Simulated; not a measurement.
# BSiHO+ (quartet): correlated methods under varied settings

What do other methods and options give for BSiHO+ (quartet) at this geometry, and how long do they take?

Program: an electronic-structure code, Gaussian basis. Level of theory: the settings change from run to run. These are calculated values, not measurements.

23 further runs of the same task are left out: 8 that didn't finish, 15 set aside as unsound or not needed.

### 1 What is computed

The geometry is a PBE0/def2-TZVP stationary point (not a proven minimum) of the parent state, kept for this charge and spin.

4 atoms, charge 1, spin multiplicity 4.

Atoms are counted from 1 here; the program's logs count them from 0.

Bond lengths: B1–Si2 1.800 Å, B1–H4 1.175 Å, Si2–O3 1.513 Å. Angles: Si2–B1–H4 180.0°, B1–Si2–O3 180.0°.

### 2 MP2 on UHF/cc-pVDZ

Contents of in.yaml:

```yaml
crystal:
  periodic: [false, false, false]
  atoms:
    - {symbol: B, position_ang: [0.000000, 0.000000, 0.984275]}
    - {symbol: Si, position_ang: [0.000000, 0.000000, -0.815325]}
    - {symbol: O, position_ang: [0.000000, 0.000000, -2.328425]}
    - {symbol: H, position_ang: [0.000000, 0.000000, 2.159475]}
basis:
  gaussian: {orbitals: cc-pVDZ}
total_charge: 1
magnetization: {spin_polarized: true, initial_magnetization: 3}
correlation: {method: mp2, electrons: outside_noble_gas}
```

Launch:

```sh
dft run in.yaml --threads 1 --pin off --events-out ev --progress --plain --max-ram 2393MiB
```

Output:

```text
Functional definition: HF
  name "HF"
  cite "Fock, Z. Phys. 61, 126 (1930) doi:10.1007/BF01340294"
  parent pbe
  exchange = exact_x
  correlation = 0
489 factors; integrals over basis functions are off by at most 1.2e-3 eV
mean field evaluation 1: about -10557.7700 eV, gradient 5.0e1 eV
mean field evaluation 2: about -10557.8815 eV, gradient 5.0e1 eV
mean field evaluation 4: about -10570.0688 eV, gradient 6.6e0 eV
mean field evaluation 8: about -10572.1792 eV, gradient 2.0e0 eV
mean field evaluation 16: about -10572.4117 eV, gradient 3.6e-3 eV
mean field evaluation 32: about -10574.0626 eV, gradient 6.9e-4 eV
mean field evaluation 64: about -10574.0626 eV, gradient 1.2e-3 eV
mean field evaluation 96: about -10574.0626 eV, gradient 8.8e-7 eV
mean field evaluation 128: about -10568.5298 eV, gradient 2.6e1 eV
mean field evaluation 160: about -10569.4734 eV, gradient 8.1e0 eV
mean field evaluation 192: about -10572.0644 eV, gradient 2.0e0 eV
mean field -10574.06264155 eV, -388.5896347197 hartree, gradient 2.1e-6 eV, S^2 3.771949; 14 other end points of the search recorded, 0 dependent functions left out
7 core orbitals not correlated: weight in the atoms' cores, before any rotation towards them, 1.000 or more for the frozen orbitals, at most 0.000 for the correlated occupied ones
reference -10574.06264155 eV, -388.5896347197 hartree; 8, 5 occupied and 36, 39 virtual orbitals, 489 factors
second order -6.82416310 eV of doubles, -0.00000000 eV of singles
Total energy: -10580.88680465 eV, -388.8404180882 hartree
```

It took 1.9 s on 1 thread of Arm Neoverse V2, shared host.

From the report: ⟨S²⟩ of the determinant 3.772 (pure quartet: 3.75).

### 3 HF/6-31G*

Edit in.yaml of step 2 so:

```diff
@@ -8,5 +8,6 @@
 basis:
-  gaussian: {orbitals: cc-pVDZ}
+  gaussian: {orbitals: "6-31G*"}
 total_charge: 1
 magnetization: {spin_polarized: true, initial_magnetization: 3}
-correlation: {method: mp2, electrons: outside_noble_gas}
+hamiltonian: {xc: hf}
+output: {orbitals: {seedname: orbitals}}
```

Launched as before.

Output:

```text
Functional definition: HF
  name "HF"
  cite "Fock, Z. Phys. 61, 126 (1930) doi:10.1007/BF01340294"
  parent pbe
  exchange = exact_x
  correlation = 0
463 factors; integrals over basis functions are off by at most 1.0e-3 eV
mean field evaluation 1: about -10556.2742 eV, gradient 5.2e1 eV
mean field evaluation 2: about -10556.3199 eV, gradient 5.1e1 eV
mean field evaluation 4: about -10569.2162 eV, gradient 7.4e0 eV
mean field evaluation 8: about -10571.4575 eV, gradient 3.1e0 eV
mean field evaluation 16: about -10571.8937 eV, gradient 9.4e-2 eV
mean field evaluation 32: about -10573.5514 eV, gradient 8.9e-4 eV
mean field evaluation 64: about -10572.3209 eV, gradient 1.7e0 eV
mean field evaluation 96: about -10572.8772 eV, gradient 1.2e1 eV
mean field evaluation 128: about -10567.7894 eV, gradient 1.0e0 eV
mean field evaluation 160: about -10571.8305 eV, gradient 5.4e-1 eV
mean field evaluation 192: about -10547.6415 eV, gradient 2.7e1 eV
mean field -10573.55136526 eV, -388.5708456627 hartree, gradient 1.7e-5 eV, S^2 3.775581; 7 other end points of the search recorded, 0 dependent functions left out
reference -10573.55136526 eV, -388.5708456627 hartree; 15, 12 occupied and 36, 39 virtual orbitals, 463 factors
Total energy: -10573.55136526 eV, -388.5708456627 hartree
```

Run time: 1.4 s. Hardware: 1 thread of Arm Neoverse V2, shared host.

From the report: ⟨S²⟩ of the determinant 3.776 (pure quartet: 3.75).

### 4 CCSDT on ROHF/6-31G

Edit in.yaml of step 3 so:

```diff
@@ -8,6 +8,7 @@
 basis:
-  gaussian: {orbitals: "6-31G*"}
+  gaussian: {orbitals: 6-31G}
 total_charge: 1
-magnetization: {spin_polarized: true, initial_magnetization: 3}
-hamiltonian: {xc: hf}
-output: {orbitals: {seedname: orbitals}}
+magnetization: {spin_polarized: false, initial_magnetization: 3}
+hamiltonian: {pseudopotentials: {relativity: scalar}}
+correlation: {method: ccsdt, electrons: all, diis_vectors: 1}
+scf: {lower_state_search: full}
```

The command is unchanged.

Output:

```text
Functional definition: HF
  name "HF"
  cite "Fock, Z. Phys. 61, 126 (1930) doi:10.1007/BF01340294"
  parent pbe
  exchange = exact_x
  correlation = 0
639 factors; integrals over basis functions are off by at most 7.5e-8 eV
mean field evaluation 1: about -10568.5915 eV, gradient 6.8e1 eV
mean field evaluation 2: about -10568.6051 eV, gradient 6.8e1 eV
mean field evaluation 4: about -10576.8542 eV, gradient 3.8e1 eV
mean field evaluation 8: about -10586.8465 eV, gradient 4.3e0 eV
mean field evaluation 16: about -10586.9527 eV, gradient 2.0e-5 eV
mean field evaluation 32: about -10576.3053 eV, gradient 4.6e1 eV
mean field evaluation 64: about -10583.0780 eV, gradient 2.7e-2 eV
mean field evaluation 96: about -10586.9506 eV, gradient 4.1e-1 eV
mean field evaluation 128: about -10580.7379 eV, gradient 8.3e0 eV
mean field evaluation 160: about -10480.5341 eV, gradient 2.0e2 eV
mean field evaluation 192: about -10533.9527 eV, gradient 1.1e2 eV
mean field evaluation 224: about -10585.7447 eV, gradient 3.3e0 eV
mean field evaluation 256: about -10584.3632 eV, gradient 1.1e-3 eV
mean field evaluation 288: about -10584.3632 eV, gradient 6.0e-4 eV
mean field evaluation 320: about -10586.8176 eV, gradient 5.5e0 eV
mean field evaluation 352: about -10583.0538 eV, gradient 1.4e0 eV
mean field evaluation 384: about -10584.6299 eV, gradient 1.0e-2 eV
mean field evaluation 416: about -10584.3632 eV, gradient 6.6e-4 eV
mean field evaluation 448: about -10583.4404 eV, gradient 8.8e-3 eV
mean field evaluation 480: about -10586.9527 eV, gradient 8.4e-4 eV
mean field evaluation 512: about -10584.3625 eV, gradient 2.4e-1 eV
mean field evaluation 544: about -10583.4404 eV, gradient 5.5e-4 eV
mean field evaluation 576: about -10582.9552 eV, gradient 8.6e-3 eV
mean field evaluation 608: about -10579.8668 eV, gradient 2.6e-2 eV
mean field evaluation 640: about -10581.4828 eV, gradient 5.0e-3 eV
mean field evaluation 672: about -10581.4783 eV, gradient 8.6e-4 eV
mean field evaluation 704: about -10578.2054 eV, gradient 4.4e-1 eV
mean field evaluation 736: about -10579.9339 eV, gradient 7.2e0 eV
mean field evaluation 768: about -10577.7187 eV, gradient 3.8e0 eV
mean field evaluation 800: about -10586.9526 eV, gradient 2.3e-2 eV
mean field evaluation 832: about -10584.3638 eV, gradient 4.7e-2 eV
mean field evaluation 864: about -10583.0749 eV, gradient 2.7e-1 eV
mean field evaluation 896: about -10582.9590 eV, gradient 4.1e-1 eV
mean field evaluation 928: about -10586.9527 eV, gradient 4.7e-3 eV
mean field evaluation 960: about -10583.0758 eV, gradient 1.2e-2 eV
mean field evaluation 992: about -10584.6299 eV, gradient 6.3e-4 eV
mean field evaluation 1024: about -10583.3985 eV, gradient 2.5e0 eV
mean field evaluation 1056: about -10583.4404 eV, gradient 1.8e-3 eV
mean field evaluation 1088: about -10581.7567 eV, gradient 5.4e0 eV
mean field evaluation 1120: about -10584.6186 eV, gradient 7.1e-2 eV
mean field -10586.95268473 eV, -389.0633350694 hartree, gradient 1.9e-6 eV, S^2 3.750000; 19 other end points of the search recorded, 0 dependent functions left out
mean field evaluation 1152: about -10586.2355 eV, gradient 3.2e0 eV
mean field evaluation 1184: about -10583.0593 eV, gradient 2.0e0 eV
determinant -10586.95268473 eV, -389.0633350694 hartree, with singles and doubles -10592.15125401 eV, -389.2543789670 hartree
determinant -10585.44871992 eV, -389.0080653822 hartree, with singles and doubles -10590.94358102 eV, -389.2099978030 hartree
determinant -10584.62989017 eV, -388.9779739439 hartree, with singles and doubles -10589.85246483 eV, -389.1699000226 hartree
determinant -10584.36315227 eV, -388.9681715069 hartree, with singles and doubles -10589.57790869 eV, -389.1598102706 hartree
determinant -10583.42935531 eV, -388.9338551016 hartree, with singles and doubles -10589.97784828 eV, -389.1745077794 hartree
determinant -10583.07578455 eV, -388.9208616159 hartree, with singles and doubles -10588.57071174 eV, -389.1227964655 hartree
reference -10586.95268473 eV, -389.0633350694 hartree; 15, 12 occupied and 18, 21 virtual orbitals, 639 factors
second order -4.43857332 eV of doubles, -0.05775419 eV of singles
cycle   1  -4.86557427 eV  change   -3.7e-1 eV  update   9.4e-2
cycle   2  -5.13722940 eV  change   -2.7e-1 eV  update   4.8e-2
cycle   3  -5.21810913 eV  change   -8.1e-2 eV  update   3.0e-2
cycle   4  -5.30183472 eV  change   -8.4e-2 eV  update   1.7e-2
cycle   5  -5.31800592 eV  change   -1.6e-2 eV  update   1.3e-2
cycle   6  -5.34033665 eV  change   -2.2e-2 eV  update   9.2e-3
cycle   7  -5.34775382 eV  change   -7.4e-3 eV  update   7.0e-3
cycle   8  -5.36039301 eV  change   -1.3e-2 eV  update   5.3e-3
cycle   9  -5.36226884 eV  change   -1.9e-3 eV  update   4.5e-3
cycle  10  -5.36692524 eV  change   -4.7e-3 eV  update   3.7e-3
cycle  11  -5.36827520 eV  change   -1.3e-3 eV  update   3.1e-3
cycle  12  -5.37176983 eV  change   -3.5e-3 eV  update   2.6e-3
cycle  13  -5.37200803 eV  change   -2.4e-4 eV  update   2.3e-3
cycle  14  -5.37363661 eV  change   -1.6e-3 eV  update   2.0e-3
cycle  15  -5.37396791 eV  change   -3.3e-4 eV  update   1.7e-3
cycle  16  -5.37535937 eV  change   -1.4e-3 eV  update   1.5e-3
cycle  17  -5.37534913 eV  change    1.0e-5 eV  update   1.3e-3
cycle  18  -5.37610749 eV  change   -7.6e-4 eV  update   1.2e-3
cycle  19  -5.37622778 eV  change   -1.2e-4 eV  update   1.0e-3
cycle  20  -5.37691212 eV  change   -6.8e-4 eV  update   8.9e-4
cycle  21  -5.37688274 eV  change    2.9e-5 eV  update   7.9e-4
cycle  22  -5.37728010 eV  change   -4.0e-4 eV  update   7.0e-4
cycle  23  -5.37734004 eV  change   -6.0e-5 eV  update   6.0e-4
cycle  24  -5.37771169 eV  change   -3.7e-4 eV  update   5.2e-4
cycle  25  -5.37769090 eV  change    2.1e-5 eV  update   4.6e-4
cycle  26  -5.37791039 eV  change   -2.2e-4 eV  update   4.1e-4
cycle  27  -5.37794488 eV  change   -3.4e-5 eV  update   3.5e-4
cycle  28  -5.37815594 eV  change   -2.1e-4 eV  update   3.1e-4
cycle  29  -5.37814286 eV  change    1.3e-5 eV  update   2.7e-4
cycle  30  -5.37826741 eV  change   -1.2e-4 eV  update   2.4e-4
cycle  31  -5.37828816 eV  change   -2.1e-5 eV  update   2.1e-4
cycle  32  -5.37841063 eV  change   -1.2e-4 eV  update   1.8e-4
cycle  33  -5.37840241 eV  change    8.2e-6 eV  update   1.6e-4
cycle  34  -5.37847413 eV  change   -7.2e-5 eV  update   1.4e-4
cycle  35  -5.37848681 eV  change   -1.3e-5 eV  update   1.2e-4
cycle  36  -5.37855856 eV  change   -7.2e-5 eV  update   1.1e-4
cycle  37  -5.37855335 eV  change    5.2e-6 eV  update   9.6e-5
cycle  38  -5.37859497 eV  change   -4.2e-5 eV  update   8.4e-5
cycle  39  -5.37860271 eV  change   -7.7e-6 eV  update   7.2e-5
cycle  40  -5.37864498 eV  change   -4.2e-5 eV  update   6.4e-5
cycle  41  -5.37864169 eV  change    3.3e-6 eV  update   5.7e-5
cycle  42  -5.37866597 eV  change   -2.4e-5 eV  update   5.0e-5
cycle  43  -5.37867069 eV  change   -4.7e-6 eV  update   4.3e-5
cycle  44  -5.37869572 eV  change   -2.5e-5 eV  update   3.8e-5
cycle  45  -5.37869361 eV  change    2.1e-6 eV  update   3.3e-5
cycle  46  -5.37870779 eV  change   -1.4e-5 eV  update   2.9e-5
cycle  47  -5.37871068 eV  change   -2.9e-6 eV  update   2.5e-5
cycle  48  -5.37872549 eV  change   -1.5e-5 eV  update   2.2e-5
cycle  49  -5.37872416 eV  change    1.3e-6 eV  update   2.0e-5
cycle  50  -5.37873250 eV  change   -8.3e-6 eV  update   1.7e-5
cycle  51  -5.37873420 eV  change   -1.7e-6 eV  update   1.5e-5
cycle  52  -5.37874303 eV  change   -8.8e-6 eV  update   1.3e-5
cycle  53  -5.37874216 eV  change    8.7e-7 eV  update   1.2e-5
cycle  54  -5.37874704 eV  change   -4.9e-6 eV  update   1.0e-5
cycle  55  -5.37874811 eV  change   -1.1e-6 eV  update   8.8e-6
cycle  56  -5.37875334 eV  change   -5.2e-6 eV  update   7.8e-6
cycle  57  -5.37875278 eV  change    5.6e-7 eV  update   6.9e-6
cycle  58  -5.37875566 eV  change   -2.9e-6 eV  update   6.1e-6
cycle  59  -5.37875628 eV  change   -6.2e-7 eV  update   5.2e-6
cycle  60  -5.37875936 eV  change   -3.1e-6 eV  update   4.6e-6
cycle  61  -5.37875903 eV  change    3.4e-7 eV  update   4.1e-6
cycle  62  -5.37876074 eV  change   -1.7e-6 eV  update   3.6e-6
cycle  63  -5.37876113 eV  change   -3.9e-7 eV  update   3.1e-6
cycle  64  -5.37876295 eV  change   -1.8e-6 eV  update   2.7e-6
cycle  65  -5.37876273 eV  change    2.1e-7 eV  update   2.4e-6
cycle  66  -5.37876374 eV  change   -1.0e-6 eV  update   2.1e-6
cycle  67  -5.37876395 eV  change   -2.2e-7 eV  update   1.8e-6
cycle  68  -5.37876508 eV  change   -1.1e-6 eV  update   1.6e-6
cycle  69  -5.37876492 eV  change    1.6e-7 eV  update   1.4e-6
Total energy: -10592.33144964 eV, -389.2610010342 hartree
Relativity: scalar
```

It took 84 s on 1 thread of Arm Neoverse V2, shared host; peak memory 0.32 GiB.

From the report: correlation -5.3788 eV; T1 0.017; largest double amplitude 0.12.

### 5 CCSDT(Q)/B on ROHF/6-31G

Edit in.yaml of step 4 so:

```diff
@@ -11,4 +11,4 @@
 magnetization: {spin_polarized: false, initial_magnetization: 3}
-hamiltonian: {pseudopotentials: {relativity: scalar}}
-correlation: {method: ccsdt, electrons: all, diis_vectors: 1}
-scf: {lower_state_search: full}
+correlation: {method: ccsdt_q_b, electrons: outside_noble_gas}
+scf: {lower_state_search: off}
+output: {forces: true}
```

The command is unchanged.

Output:

```text
Functional definition: HF
  name "HF"
  cite "Fock, Z. Phys. 61, 126 (1930) doi:10.1007/BF01340294"
  parent pbe
  exchange = exact_x
  correlation = 0
these checks for a lower state are left out or cut short: starts, cluster_reference, orbital_swaps, neighbouring_geometries, increment
639 factors; integrals over basis functions are off by at most 7.5e-8 eV
mean field evaluation 1: about -10552.2583 eV, gradient 6.9e1 eV
mean field evaluation 2: about -10552.2719 eV, gradient 6.8e1 eV
mean field evaluation 4: about -10560.5141 eV, gradient 3.8e1 eV
mean field evaluation 8: about -10570.5068 eV, gradient 4.3e0 eV
mean field evaluation 16: about -10570.6134 eV, gradient 2.0e-5 eV
mean field -10570.61341141 eV, -388.4628778502 hartree, gradient 1.8e-6 eV, S^2 3.750000; 0 other end points of the search recorded, 0 dependent functions left out
7 core orbitals not correlated: weight in the atoms' cores, before any rotation towards them, 1.000 or more for the frozen orbitals, at most 0.000 for the correlated occupied ones
reference -10570.61341141 eV, -388.4628778502 hartree; 8, 5 occupied and 18, 21 virtual orbitals, 639 factors
second order -4.26006174 eV of doubles, -0.05717305 eV of singles
cycle   1  -4.69784074 eV  change   -3.8e-1 eV  update   9.4e-2
cycle   2  -4.96574066 eV  change   -2.7e-1 eV  update   4.8e-2
cycle   3  -5.17324155 eV  change   -2.1e-1 eV  update   3.0e-2
cycle   4  -5.19312436 eV  change   -2.0e-2 eV  update   1.1e-2
cycle   5  -5.19431847 eV  change   -1.2e-3 eV  update   7.7e-3
cycle   6  -5.19697457 eV  change   -2.7e-3 eV  update   4.6e-3
cycle   7  -5.20166695 eV  change   -4.7e-3 eV  update   3.4e-3
cycle   8  -5.20245044 eV  change   -7.8e-4 eV  update   2.3e-3
cycle   9  -5.20434246 eV  change   -1.9e-3 eV  update   1.4e-3
cycle  10  -5.20539216 eV  change   -1.0e-3 eV  update   7.2e-4
cycle  11  -5.20510865 eV  change    2.8e-4 eV  update   3.7e-4
cycle  12  -5.20512711 eV  change   -1.8e-5 eV  update   2.2e-4
cycle  13  -5.20513794 eV  change   -1.1e-5 eV  update   1.2e-4
cycle  14  -5.20513914 eV  change   -1.2e-6 eV  update   7.0e-5
cycle  15  -5.20516802 eV  change   -2.9e-5 eV  update   4.4e-5
cycle  16  -5.20520763 eV  change   -4.0e-5 eV  update   2.7e-5
cycle  17  -5.20521065 eV  change   -3.0e-6 eV  update   1.7e-5
cycle  18  -5.20521364 eV  change   -3.0e-6 eV  update   1.1e-5
cycle  19  -5.20521124 eV  change    2.4e-6 eV  update   7.7e-6
cycle  20  -5.20521048 eV  change    7.6e-7 eV  update   5.5e-6
cycle  21  -5.20521239 eV  change   -1.9e-6 eV  update   4.2e-6
cycle  22  -5.20521573 eV  change   -3.3e-6 eV  update   3.0e-6
cycle  23  -5.20521734 eV  change   -1.6e-6 eV  update   2.0e-6
cycle  24  -5.20521885 eV  change   -1.5e-6 eV  update   1.4e-6
cycle  25  -5.20521895 eV  change   -1.0e-7 eV  update   9.9e-7
cycle  26  -5.20521914 eV  change   -1.9e-7 eV  update   6.7e-7
perturbative correction -0.01290949 eV, -0.0004744150 hartree
the calculation of the forces begins
Total energy: -10575.83154004 eV, -388.6546405404 hartree
Atom 0 at     0.000000     0.000000     0.984275 Å, force     0.000000     0.000000     1.045976 eV/Å
Atom 1 at     0.000000     0.000000    -0.815325 Å, force     0.000000    -0.000000    11.383945 eV/Å
Atom 2 at     0.000000     0.000000    -2.328425 Å, force    -0.000000     0.000000   -12.690439 eV/Å
Atom 3 at     0.000000     0.000000     2.159475 Å, force    -0.000000     0.000000     0.260519 eV/Å
Dipole moment:     0.000000     0.000000     0.537606 e Å
Checks for a lower state left out: starts, cluster_reference, orbital_swaps, neighbouring_geometries, increment
```

Run time: 82 s. Hardware: 1 thread of Arm Neoverse V2, shared host; peak memory 0.99 GiB.

From the report: correlation -5.2181 eV; T1 0.024; largest double amplitude 0.12.

### 6 The runs in one table

Where basis and cores are those of an earlier UCCSDT(Q)/cc-pVDZ run (-10582.1532 eV), and the state is the same kind, the miss against it is given.

```csv
level,correlated,functions,energy (eV),from UCCSDT(Q) (meV),time
MP2 on UHF/cc-pVDZ,outside noble gas,51,-10580.8868,1266.4,1.9 s
HF/6-31G*,,51,-10573.5514,,1.4 s
CCSDT on ROHF/6-31G (relativity set),all,33,-10592.3314,,84 s
CCSDT(Q)/B on ROHF/6-31G,outside noble gas,33,-10575.8315,,82 s
```

### 7 Results

```
quantity                                       value
    runs                                           4
quickest                            HF/6-31G*, 1.4 s
 slowest  CCSDT on ROHF/6-31G (relativity set), 84 s
```

**Reading.** Total energies in different bases, with other cores or another treatment of relativity can't be set against each other. CCSDT on ROHF/6-31G (relativity set) took 61 times as long as HF/6-31G*; the jobs differ in more than the method.
